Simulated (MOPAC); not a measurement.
A run for MOPAC: PM7 on H6N2 (a complex).

```
PM7 1SCF PRECISE CHARGE=0 THREADS=1
H6N2

N     -0.20289106 1    -0.03619853 1     0.25073189 1
H      0.01978596 1     0.13166488 1     1.23082627 1
H      0.61315511 1    -0.45501647 1    -0.18129993 1
H     -0.33970917 1     0.86601874 1    -0.19108999 1
N     -0.08041426 1     0.07487242 1     3.46588478 1
H     -0.90296206 1    -0.51534139 1     3.40895810 1
H      0.61923088 1    -0.42665791 1     4.00085435 1
H     -0.33352035 1     0.90198183 1     3.99415276 1
```

The log:

```
*******************************************************************************
 **                                                                           **
 **                              MOPAC v23.2.5                                **
 **                                                                           **
 *******************************************************************************
 ** MOPAC's Digital Object Identifier: https://doi.org/10.5281/zenodo.6511958 **
 **                                                                           **
 ** Please cite the open-source release paper for use of this MOPAC version:  **
 ** J. E. Moussa and J. J. P. Stewart (2026)                                  **
 ** MOPAC: An open-source semiempirical molecular orbital program             **
 ** J. Open Source Softw., 11(119), 8025, https://doi.org/10.21105/joss.08025 **
 *******************************************************************************

                              PM7 CALCULATION RESULTS

 *******************************************************************************
 *  PM7        - The PM7 Hamiltonian to be used
 *
 *
 *
 *                 CHARGE ON SYSTEM = 0
 *
 *
 *
 *  PRECISE    - TIGHTER CRITERIA TO BE USED
 *  1SCF       - DO 1 SCF AND THEN STOP
 *  THREADS=1  - MULTI-THREADING NOT USED
 *  T=         - A TIME OF 172800.0 SECONDS REQUESTED
 *  DUMP=N     - RESTART FILE WRITTEN EVERY 7200.0 SECONDS REQUESTED
 *******************************************************************************
PM7 1SCF PRECISE CHARGE=0 THREADS=1
 H6N2

   ATOM   CHEMICAL          X               Y               Z
  NUMBER   SYMBOL      (ANGSTROMS)     (ANGSTROMS)     (ANGSTROMS)

     1       N         -0.20289106  *  -0.03619853  *   0.25073189  *
     2       H          0.01978596  *   0.13166488  *   1.23082627  *
     3       H          0.61315511  *  -0.45501647  *  -0.18129993  *
     4       H         -0.33970917  *   0.86601874  *  -0.19108999  *
     5       N         -0.08041426  *   0.07487242  *   3.46588478  *
     6       H         -0.90296206  *  -0.51534139  *   3.40895810  *
     7       H          0.61923088  *  -0.42665791  *   4.00085435  *
     8       H         -0.33352035  *   0.90198183  *   3.99415276  *



          CARTESIAN COORDINATES

    NO.       ATOM           X           Y           Z

     1         N         -0.2029     -0.0362      0.2507
     2         H          0.0198      0.1317      1.2308
     3         H          0.6132     -0.4550     -0.1813
     4         H         -0.3397      0.8660     -0.1911
     5         N         -0.0804      0.0749      3.4659
     6         H         -0.9030     -0.5153      3.4090
     7         H          0.6192     -0.4267      4.0009
     8         H         -0.3335      0.9020      3.9942

 General Reference for PM7:
 "Optimization of Parameters for Semiempirical Methods VI: More Modifications to the
 NDDO Approximations and Re-optimization of Parameters", J. J. P. Stewart, J. Mol. Mod., 1:32, 19 (2013)
 https://link.springer.com/article/10.1007/s00894-012-1667-x

           Empirical Formula: H6 N2  =     8 atoms



      MOLECULAR POINT GROUP   :   Cs


      RHF CALCULATION, NO. OF DOUBLY OCCUPIED LEVELS = 8


 -------------------------------------------------------------------------------
 PM7 1SCF PRECISE CHARGE=0 THREADS=1
 H6N2



     1SCF WAS SPECIFIED, SO BFGS WAS NOT USED
     SCF FIELD WAS ACHIEVED


                              PM7 CALCULATION
                                                       MOPAC v23.2.5 Linux




          FINAL HEAT OF FORMATION =        -13.10076 KCAL/MOL =     -54.81360 KJ/MOL


          COSMO AREA              =         86.29 SQUARE ANGSTROMS
          COSMO VOLUME            =         60.57 CUBIC ANGSTROMS

          IONIZATION POTENTIAL    =          9.801115 EV
          HOMO LUMO ENERGIES (EV) =         -9.801  4.298
          NO. OF FILLED LEVELS    =          8
          MOLECULAR WEIGHT        =         34.0608         POINT GROUP:  Cs

          MOLECULAR DIMENSIONS (Angstroms)

            Atom       Atom       Distance
            H     8    H     3     4.49133
            H     7    H     4     3.04034
            H     6    H     8     1.28647


          SCF CALCULATIONS        =          1





   ATOM   CHEMICAL          X               Y               Z
  NUMBER   SYMBOL      (ANGSTROMS)     (ANGSTROMS)     (ANGSTROMS)

     1       N         -0.20289106  *  -0.03619853  *   0.25073189  *
     2       H          0.01978596  *   0.13166488  *   1.23082627  *
     3       H          0.61315511  *  -0.45501647  *  -0.18129993  *
     4       H         -0.33970917  *   0.86601874  *  -0.19108999  *
     5       N         -0.08041426  *   0.07487242  *   3.46588478  *
     6       H         -0.90296206  *  -0.51534139  *   3.40895810  *
     7       H          0.61923088  *  -0.42665791  *   4.00085435  *
     8       H         -0.33352035  *   0.90198183  *   3.99415276  *

                             CARTESIAN COORDINATES

   1    N       -0.202891060    -0.036198530     0.250731890
   2    H        0.019785960     0.131664880     1.230826270
   3    H        0.613155110    -0.455016470    -0.181299930
   4    H       -0.339709170     0.866018740    -0.191089990
   5    N       -0.080414260     0.074872420     3.465884780
   6    H       -0.902962060    -0.515341390     3.408958100
   7    H        0.619230880    -0.426657910     4.000854350
   8    H       -0.333520350     0.901981830     3.994152760


           Empirical Formula: H6 N2  =     8 atoms



      MOLECULAR POINT GROUP   :   Cs


                  EIGENVALUES
 -35.75891 -34.74428 -16.25535 -16.22898 -15.42846 -15.24644 -10.68614  -9.80112
   4.29764   5.21823   6.48152   6.53517   7.19189   7.50384


              NET ATOMIC CHARGES AND DIPOLE CONTRIBUTIONS

  ATOM NO.   TYPE          CHARGE      No. of ELECS.   s-Pop       p-Pop
    1          N          -0.727304        5.7273     1.64808     4.07922
    2          H           0.266550        0.7334     0.73345
    3          H           0.227992        0.7720     0.77201
    4          H           0.227991        0.7720     0.77201
    5          N          -0.715614        5.7156     1.64238     4.07324
    6          H           0.245341        0.7547     0.75466
    7          H           0.237521        0.7625     0.76248
    8          H           0.237522        0.7625     0.76248
 DIPOLE           X         Y         Z       TOTAL
 POINT-CHG.     0.572     0.423     1.517     1.676
 HYBRID         0.529     0.389     1.089     1.272
 SUM            1.101     0.812     2.606     2.943


          ATOMIC ORBITAL ELECTRON POPULATIONS

     Atom    s        px        py        pz
    1  N   1.64808   1.50254   1.35251   1.22418
    2  H   0.73345
    3  H   0.77201
    4  H   0.77201
    5  N   1.64238   1.25699   1.22663   1.58962
    6  H   0.75466
    7  H   0.76248
    8  H   0.76248

 **********************
 *                    *
 * JOB ENDED NORMALLY *
 *                    *
 **********************




 == MOPAC DONE ==
```

The run finished.

Cost: around 0.020 core-seconds (rough).
